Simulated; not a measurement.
# CHAl (triplet): from Hartree-Fock to the top rungs at distance Al1–H3 = 1.450 Å, 6-31G, part 2 of 2

Gaussian basis; 6-31G, core rule «outside noble gas», up to 6 orbitals frozen. The steps go on from the part before.

### 11 CCSDTQ on UHF

Input file in.yaml:

```yaml
crystal:
  periodic: [false, false, false]
  atoms:
    - {symbol: Al, position_ang: [0.000000, 0.000000, 0.155400]}
    - {symbol: C, position_ang: [0.000000, 0.000000, -1.760800]}
    - {symbol: H, position_ang: [0.000000, 0.000000, 1.605400]}
basis:
  gaussian: {orbitals: 6-31G}
magnetization: {spin_polarized: true, initial_magnetization: 2}
correlation: {method: ccsdtq, electrons: outside_noble_gas}
```

Command:

```
$ dft run in.yaml --threads 1 --pin off --events-out ev --progress --plain --max-ram 2393MiB
```

Log, cut to the lines that bear on the results:

```text
Functional definition: HF
  name "HF"
  cite "Fock, Z. Phys. 61, 126 (1930) doi:10.1007/BF01340294"
  parent pbe
[...]
499 factors; integrals over basis functions are off by at most 2.0e-7 eV
[...]
mean field -7622.57318886 eV, -280.1243979250 hartree, gradient 2.9e-6 eV, S^2 2.727547; 15 other end points of the search recorded, 0 dependent functions left out
determinant -7622.57318886 eV, -280.1243979250 hartree, with singles and doubles -7625.08906234 eV, -280.2168545701 hartree
determinant -7622.21680983 eV, -280.1113012372 hartree, with singles and doubles -7625.31825508 eV, -280.2252772479 hartree
determinant -7622.18263505 eV, -280.1100453371 hartree, with singles and doubles -7625.28309462 eV, -280.2239851249 hartree
determinant -7619.90901916 eV, -280.0264914943 hartree, with singles and doubles -7622.28257918 eV, -280.1137182163 hartree
[...]
determinant -7619.15211847 eV, -279.9986759070 hartree, with singles and doubles -7622.17551602 eV, -280.1097837175 hartree
determinant -7622.57318886 eV, -280.1243979250 hartree, with singles and doubles -7625.13685925 eV, -280.2186110742 hartree
determinant -7622.21680983 eV, -280.1113012372 hartree, with singles and doubles -7625.32080102 eV, -280.2253708096 hartree
determinant -7622.18263505 eV, -280.1100453371 hartree, with singles and doubles -7625.31989253 eV, -280.2253374232 hartree
6 core orbitals not correlated: weight in the atoms' cores, before any rotation towards them, 1.000 or more for the frozen orbitals, at most 0.000 for the correlated occupied ones
reference -7622.21680983 eV, -280.1113012372 hartree; 5, 3 occupied and 13, 15 virtual orbitals, 499 factors
second order -2.46140173 eV of doubles, -0.00000000 eV of singles
cycle   1  -2.77894438 eV  change   -3.2e-1 eV  update   1.1e-1
[...]
cycle  23  -3.30672584 eV  change   -2.5e-8 eV  update   6.5e-7
Total energy: -7625.52353567 eV, -280.2328211705 hartree
```

It took 28 s on 1 thread of Arm Neoverse V1, shared host.

From the report: ⟨S²⟩ of the determinant 2.014 (pure triplet: 2.00); correlation -3.3067 eV; T1 0.043; largest double amplitude 0.10.

### 12 CASSCF and MRCISD+Q, 4 electrons in 4 orbitals

Changes to in.yaml since step 11:

```diff
@@ -8,3 +8,3 @@
   gaussian: {orbitals: 6-31G}
-magnetization: {spin_polarized: true, initial_magnetization: 2}
-correlation: {method: ccsdtq, electrons: outside_noble_gas}
+magnetization: {spin_polarized: false, initial_magnetization: 2}
+correlation: {method: fic_mrcisd_q, electrons: outside_noble_gas, active_space: {window: {electrons: 4, orbitals: 4}}}
```

The command is unchanged.

Log, cut to the lines that bear on the results:

```text
Functional definition: HF
  name "HF"
  cite "Fock, Z. Phys. 61, 126 (1930) doi:10.1007/BF01340294"
  parent pbe
[...]
297 factors; integrals over basis functions are off by at most 1.2e-4 eV
[...]
mean field -7622.17350729 eV, -280.1097098983 hartree, gradient 3.9e-6 eV, S^2 2.000000; 7 other end points of the search recorded, 0 dependent functions left out
reference -7622.17350729 eV, -280.1097098983 hartree; 11, 9 occupied and 13, 15 virtual orbitals, 297 factors
state -7622.79170457 eV, -280.1324282292 hartree
contracted CI cycle   1: correlation 0.00000000 eV, 0.0000000000 hartree, residual 9.77e0 eV
contracted CI cycle   2: correlation -2.11775791 eV, -0.0778261676 hartree, residual 2.13e0 eV
contracted CI cycle   3: correlation -2.25374711 eV, -0.0828236788 hartree, residual 7.76e-1 eV
contracted CI cycle   4: correlation -2.27306625 eV, -0.0835336441 hartree, residual 3.05e-1 eV
contracted CI cycle   5: correlation -2.27569205 eV, -0.0836301402 hartree, residual 1.40e-1 eV
contracted CI cycle   6: correlation -2.27620913 eV, -0.0836491428 hartree, residual 5.82e-2 eV
contracted CI cycle   7: correlation -2.27631666 eV, -0.0836530942 hartree, residual 2.28e-2 eV
contracted CI cycle   8: correlation -2.27633320 eV, -0.0836537022 hartree, residual 9.48e-3 eV
contracted CI cycle   9: correlation -2.27633580 eV, -0.0836537978 hartree, residual 3.50e-3 eV
contracted CI cycle  10: correlation -2.27633618 eV, -0.0836538116 hartree, residual 1.30e-3 eV
state -7622.79170457 eV, -280.1324282292 hartree; corrected -7625.26250214 eV, -280.2232283651 hartree
Total energy: -7625.26250214 eV, -280.2232283651 hartree
```

Wall time 1.1 s (1 thread of Arm Neoverse V1, shared host).

From the report: 36 determinants; active occupations 1.75, 1.00, 1.00, 0.25.

### 13 CASSCF and NEVPT2, 4 electrons in 4 orbitals

Changes to in.yaml since step 12:

```diff
@@ -9,2 +9,2 @@
 magnetization: {spin_polarized: false, initial_magnetization: 2}
-correlation: {method: fic_mrcisd_q, electrons: outside_noble_gas, active_space: {window: {electrons: 4, orbitals: 4}}}
+correlation: {method: sc_nevpt2, electrons: outside_noble_gas, active_space: {window: {electrons: 4, orbitals: 4}}}
```

The command is unchanged.

Log:

```text
Functional definition: HF
  name "HF"
  cite "Fock, Z. Phys. 61, 126 (1930) doi:10.1007/BF01340294"
  parent pbe
  exchange = exact_x
  correlation = 0
297 factors; integrals over basis functions are off by at most 1.2e-4 eV
mean field evaluation 1: about -7621.5912 eV, gradient 1.1e1 eV
mean field evaluation 2: about -7621.5932 eV, gradient 1.1e1 eV
mean field evaluation 4: about -7622.1239 eV, gradient 3.4e0 eV
mean field evaluation 8: about -7622.1732 eV, gradient 1.2e-1 eV
mean field evaluation 16: about -7621.5015 eV, gradient 1.9e-1 eV
mean field evaluation 32: about -7622.1688 eV, gradient 7.3e-1 eV
mean field -7622.17350729 eV, -280.1097098983 hartree, gradient 3.9e-6 eV, S^2 2.000000; 7 other end points of the search recorded, 0 dependent functions left out
reference -7622.17350729 eV, -280.1097098983 hartree; 11, 9 occupied and 13, 15 virtual orbitals, 297 factors
state -7622.79170457 eV, -280.1324282292 hartree
state -7622.79170457 eV, -280.1324282292 hartree; corrected -7624.52803809 eV, -280.1962373089 hartree
Total energy: -7624.52803809 eV, -280.1962373089 hartree
```

Run time: 0.93 s. Hardware: 1 thread of Arm Neoverse V1, shared host.

From the report: 36 determinants; active occupations 1.75, 1.00, 1.00, 0.25.

### 14 CASSCF and MRCISD+Q, 8 electrons in 9 orbitals

Changes to in.yaml since step 13:

```diff
@@ -9,2 +9,2 @@
 magnetization: {spin_polarized: false, initial_magnetization: 2}
-correlation: {method: sc_nevpt2, electrons: outside_noble_gas, active_space: {window: {electrons: 4, orbitals: 4}}}
+correlation: {method: fic_mrcisd_q, electrons: outside_noble_gas, active_space: {window: {electrons: 8, orbitals: 9}, shells: [{species: Al, l: s, shell: 3}, {species: Al, l: p, shell: 3}, {species: C, l: s, shell: 2}, {species: C, l: p, shell: 2}, {species: H, l: s, shell: 1}]}}
```

Same command.

Log, cut to the lines that bear on the results:

```text
Functional definition: HF
  name "HF"
  cite "Fock, Z. Phys. 61, 126 (1930) doi:10.1007/BF01340294"
  parent pbe
[...]
499 factors; integrals over basis functions are off by at most 2.0e-7 eV
[...]
mean field -7622.17363787 eV, -280.1097146968 hartree, gradient 4.2e-6 eV, S^2 2.000000; 7 other end points of the search recorded, 0 dependent functions left out
reference -7622.17363787 eV, -280.1097146968 hartree; 11, 9 occupied and 13, 15 virtual orbitals, 499 factors
state -7624.55927641 eV, -280.1973852962 hartree
contracted CI cycle   1: correlation 0.00000000 eV, 0.0000000000 hartree, residual 6.79e0 eV
contracted CI cycle   2: correlation -0.88396366 eV, -0.0324850652 hartree, residual 1.54e0 eV
contracted CI cycle   3: correlation -0.92777805 eV, -0.0340952146 hartree, residual 3.62e-1 eV
contracted CI cycle   4: correlation -0.93039961 eV, -0.0341915550 hartree, residual 9.62e-2 eV
contracted CI cycle   5: correlation -0.93057872 eV, -0.0341981370 hartree, residual 2.59e-2 eV
contracted CI cycle   6: correlation -0.93059213 eV, -0.0341986299 hartree, residual 7.49e-3 eV
contracted CI cycle   7: correlation -0.93059325 eV, -0.0341986711 hartree, residual 1.98e-3 eV
contracted CI cycle   8: correlation -0.93059333 eV, -0.0341986739 hartree, residual 5.02e-4 eV
state -7624.55927641 eV, -280.1973852962 hartree; corrected -7625.51062994 eV, -280.2323468935 hartree
Total energy: -7625.51062994 eV, -280.2323468935 hartree
Checks for a lower state left out: starts, orbital_swaps
```

It took 4.4 s on 1 thread of Arm Neoverse V1, shared host; peak memory 0.32 GiB.

From the report: 3,880 determinants; active occupations 1.97, 1.97, 1.92, 0.97, 0.97, 0.08, 0.05, 0.05, 0.02.

### 15 CASSCF and NEVPT4(SD), 8 electrons in 9 orbitals

Input file in.yaml:

```yaml
crystal:
  periodic: [false, false, false]
  atoms:
    - {symbol: Al, position_ang: [0.000000, 0.000000, 0.155400]}
    - {symbol: C, position_ang: [0.000000, 0.000000, -1.760800]}
    - {symbol: H, position_ang: [0.000000, 0.000000, 1.605400]}
basis:
  gaussian: {orbitals: 6-31G}
magnetization: {spin_polarized: false, initial_magnetization: 2}
correlation: {method: fic_nevpt4_sd, electrons: outside_noble_gas, active_space: {window: {electrons: 8, orbitals: 9}, shells: [{species: Al, l: s, shell: 3}, {species: Al, l: p, shell: 3}, {species: C, l: s, shell: 2}, {species: C, l: p, shell: 2}, {species: H, l: s, shell: 1}]}}
```

Same command.

Log:

```text
Functional definition: HF
  name "HF"
  cite "Fock, Z. Phys. 61, 126 (1930) doi:10.1007/BF01340294"
  parent pbe
  exchange = exact_x
  correlation = 0
499 factors; integrals over basis functions are off by at most 2.0e-7 eV
mean field evaluation 1: about -7621.5909 eV, gradient 1.1e1 eV
mean field evaluation 2: about -7621.5932 eV, gradient 1.1e1 eV
mean field evaluation 4: about -7622.1240 eV, gradient 3.4e0 eV
mean field evaluation 8: about -7622.1733 eV, gradient 1.2e-1 eV
mean field evaluation 16: about -7621.5017 eV, gradient 1.9e-1 eV
mean field evaluation 32: about -7622.1689 eV, gradient 7.3e-1 eV
mean field -7622.17363787 eV, -280.1097146968 hartree, gradient 4.2e-6 eV, S^2 2.000000; 7 other end points of the search recorded, 0 dependent functions left out
reference -7622.17363787 eV, -280.1097146968 hartree; 11, 9 occupied and 13, 15 virtual orbitals, 499 factors
state -7624.55927641 eV, -280.1973852962 hartree
state -7624.55927641 eV, -280.1973852962 hartree; corrected -7625.47990418 eV, -280.2312177426 hartree
Total energy: -7625.47990418 eV, -280.2312177426 hartree
Checks for a lower state left out: starts, orbital_swaps
```

It took 4.2 s on 1 thread of Arm Neoverse V1, shared host; peak memory 0.32 GiB.

From the report: 3,880 determinants; active occupations 1.97, 1.97, 1.92, 0.97, 0.97, 0.08, 0.05, 0.05, 0.02.

### 16 CASSCF and NEVPT2, 8 electrons in 9 orbitals

Input file in.yaml:

```yaml
crystal:
  periodic: [false, false, false]
  atoms:
    - {symbol: Al, position_ang: [0.000000, 0.000000, 0.155400]}
    - {symbol: C, position_ang: [0.000000, 0.000000, -1.760800]}
    - {symbol: H, position_ang: [0.000000, 0.000000, 1.605400]}
basis:
  gaussian: {orbitals: 6-31G}
magnetization: {spin_polarized: false, initial_magnetization: 2}
correlation: {method: sc_nevpt2, electrons: outside_noble_gas, active_space: {window: {electrons: 8, orbitals: 9}, shells: [{species: Al, l: s, shell: 3}, {species: Al, l: p, shell: 3}, {species: C, l: s, shell: 2}, {species: C, l: p, shell: 2}, {species: H, l: s, shell: 1}]}}
```

Same command.

Log:

```text
Functional definition: HF
  name "HF"
  cite "Fock, Z. Phys. 61, 126 (1930) doi:10.1007/BF01340294"
  parent pbe
  exchange = exact_x
  correlation = 0
499 factors; integrals over basis functions are off by at most 2.0e-7 eV
mean field evaluation 1: about -7621.5909 eV, gradient 1.1e1 eV
mean field evaluation 2: about -7621.5932 eV, gradient 1.1e1 eV
mean field evaluation 4: about -7622.1240 eV, gradient 3.4e0 eV
mean field evaluation 8: about -7622.1733 eV, gradient 1.2e-1 eV
mean field evaluation 16: about -7621.5017 eV, gradient 1.9e-1 eV
mean field evaluation 32: about -7622.1689 eV, gradient 7.3e-1 eV
mean field -7622.17363787 eV, -280.1097146968 hartree, gradient 4.2e-6 eV, S^2 2.000000; 7 other end points of the search recorded, 0 dependent functions left out
reference -7622.17363787 eV, -280.1097146968 hartree; 11, 9 occupied and 13, 15 virtual orbitals, 499 factors
state -7624.55927641 eV, -280.1973852962 hartree
state -7624.55927641 eV, -280.1973852962 hartree; corrected -7625.25719464 eV, -280.2230333181 hartree
Total energy: -7625.25719464 eV, -280.2230333181 hartree
Checks for a lower state left out: starts, orbital_swaps
```

Run time: 3.2 s. Hardware: 1 thread of Arm Neoverse V1, shared host.

From the report: 3,880 determinants; active occupations 1.97, 1.97, 1.92, 0.97, 0.97, 0.08, 0.05, 0.05, 0.02.

### 17 Full CI

Input file in.yaml:

```yaml
crystal:
  periodic: [false, false, false]
  atoms:
    - {symbol: Al, position_ang: [0.000000, 0.000000, 0.155400]}
    - {symbol: C, position_ang: [0.000000, 0.000000, -1.760800]}
    - {symbol: H, position_ang: [0.000000, 0.000000, 1.605400]}
basis:
  gaussian: {orbitals: 6-31G}
magnetization: {spin_polarized: false, initial_magnetization: 2}
correlation: {method: fci, electrons: outside_noble_gas}
```

Same command.

Log, cut to the lines that bear on the results:

```text
Functional definition: HF
  name "HF"
  cite "Fock, Z. Phys. 61, 126 (1930) doi:10.1007/BF01340294"
  parent pbe
[...]
499 factors; integrals over basis functions are off by at most 2.0e-7 eV
[...]
mean field -7622.17363787 eV, -280.1097146968 hartree, gradient 4.2e-6 eV, S^2 2.000000; 7 other end points of the search recorded, 0 dependent functions left out
[...]
determinant -7622.17363787 eV, -280.1097146968 hartree, with singles and doubles -7625.31800932 eV, -280.2252682163 hartree
determinant -7621.50243933 eV, -280.0850486055 hartree, with singles and doubles -7625.10279990 eV, -280.2173594162 hartree
determinant -7622.17363787 eV, -280.1097146968 hartree, with singles and doubles -7625.31933689 eV, -280.2253170038 hartree
determinant -7621.50243933 eV, -280.0850486055 hartree, with singles and doubles -7625.10675492 eV, -280.2175047601 hartree
unrestricted determinant -7622.57318886 eV, -280.1243979250 hartree, S^2 2.7275
6 core orbitals not correlated: weight in the atoms' cores, before any rotation towards them, 1.000 or more for the frozen orbitals, at most 0.000 for the correlated occupied ones
reference -7622.17363787 eV, -280.1097146968 hartree; 5, 3 occupied and 13, 15 virtual orbitals, 499 factors
state -7625.52411002 eV, -280.2328422775 hartree
Total energy: -7625.52411002 eV, -280.2328422775 hartree
```

It took 18 s on 1 thread of Arm Neoverse V1, shared host; peak memory 0.27 GiB.

From the report: 2,340,352 determinants, symmetry A2.

### 18 Natural occupations

Natural occupations of the FCI state about the gap (report; correlated orbitals 1 to 10): 1.965, 1.959, 1.896, 0.969, 0.969, 0.090, 0.051, 0.051, 0.017, 0.010. The count of effectively unpaired electrons, Σ n²(2 − n)², is 2.10; a single determinant of this spin has 2.

### 19 All levels against the top one

The yardstick is full CI for this spin, exact in this basis with these frozen cores. Rows without a time come out of other runs: HF, MP2 and CCSD of CCSD(T), CCSDT of CCSDT(Q), CASSCF and MRCISD of the multireference runs.

Differences are taken before rounding.

```
            method  energy from the lowest RHF (kcal/mol)  from FCI (kcal/mol)    time
               RHF                                   0.00               +77.27        
              RMP2                                 -58.01               +19.26        
              UMP2                                 -57.76               +19.51        
              CISD                                 -69.20                +8.07  0.78 s
             RCCSD                                 -72.54                +4.72        
             UCCSD                                 -72.57                +4.69        
          RCCSD(T)                                 -75.86                +1.40   1.4 s
          UCCSD(T)                                 -75.87                +1.40   2.1 s
           BCCD(T)                                 -75.58                +1.69   1.6 s
            RCCSDT                                 -76.92                +0.35        
            UCCSDT                                 -76.94                +0.33        
            CISDTQ                                 -77.00                +0.26   4.7 s
         RCCSDT(Q)                                 -77.24                +0.02   4.2 s
         UCCSDT(Q)                                 -77.34                -0.07   4.8 s
           RCCSDTQ                                 -77.25                +0.02    27 s
           UCCSDTQ                                 -77.25                +0.01    28 s
       CASSCF pair                                 -14.26               +63.01        
       NEVPT2 pair                                 -54.30               +22.97  0.93 s
       MRCISD pair                                 -66.75               +10.52        
     MRCISD+Q pair                                 -71.23                +6.03   1.1 s
    CASSCF valence                                 -55.02               +22.25        
    NEVPT2 valence                                 -71.11                +6.16   3.2 s
NEVPT4(SD) valence                                 -76.25                +1.02   4.2 s
    MRCISD valence                                 -76.48                +0.79        
  MRCISD+Q valence                                 -76.96                +0.31   4.4 s
               FCI                                 -77.27                    0    18 s
```

Among the levels timed on like hardware and quicker than the yardstick, those that no quicker one beats, quickest first: CISD (0.78 s, +8.07 kcal/mol); MRCISD+Q pair (1.1 s, +6.03 kcal/mol); RCCSD(T) (1.4 s, +1.40 kcal/mol); UCCSD(T) (2.1 s, +1.40 kcal/mol); NEVPT4(SD) valence (4.2 s, +1.02 kcal/mol); RCCSDT(Q) (4.2 s, +0.02 kcal/mol).

Left out of the table: UHF (another determinant or state than the rows shown).

### 20 What came out

What follows sums up all 2 parts.

```
                         quantity                                                                                             value
         FCI below the RHF energy                                                                                        -3.3506 eV
                    RMP2 from FCI                                                                                   +19.26 kcal/mol
                    UMP2 from FCI                                                                                   +19.51 kcal/mol
                   RCCSD from FCI                                                                                    +4.72 kcal/mol
                RCCSD(T) from FCI                                                                                    +1.40 kcal/mol
                UCCSD(T) from FCI                                                                                    +1.40 kcal/mol
               RCCSDT(Q) from FCI                                                                                    +0.02 kcal/mol
               UCCSDT(Q) from FCI                                                                                    -0.07 kcal/mol
             NEVPT2 pair from FCI                                                                                   +22.97 kcal/mol
           MRCISD+Q pair from FCI                                                                                    +6.03 kcal/mol
          NEVPT2 valence from FCI                                                                                    +6.16 kcal/mol
levels within 1 kcal/mol (43 meV)  RCCSDT, UCCSDT, CISDTQ, RCCSDT(Q), UCCSDT(Q), RCCSDTQ, UCCSDTQ, MRCISD valence, MRCISD+Q valence
                    T1 diagnostic                                                                                             0.043
   effectively unpaired electrons                                                                                              2.10
```

RCCSD(T) misses by +1.40 kcal/mol, 1.8 % of the correlation energy. The occupations are near whole numbers, but T1 = 0.043 shows that the orbitals relax strongly. Of the multireference levels listed MRCISD+Q valence comes nearest in total energy (+0.31 kcal/mol), which doesn't show that its space is the better one. Coupled cluster took another determinant than the lowest Hartree-Fock one. These misses are within one basis, not against nature; the frozen cores of restricted and unrestricted runs differ, which can shift their rows.

RCCSDT(Q) reaches 0.02 kcal/mol from the reference in 4.2 s, where FCI took 18 s; the quickest level in the cost chart, CISD, takes 0.78 s and misses by 8.07 kcal/mol.
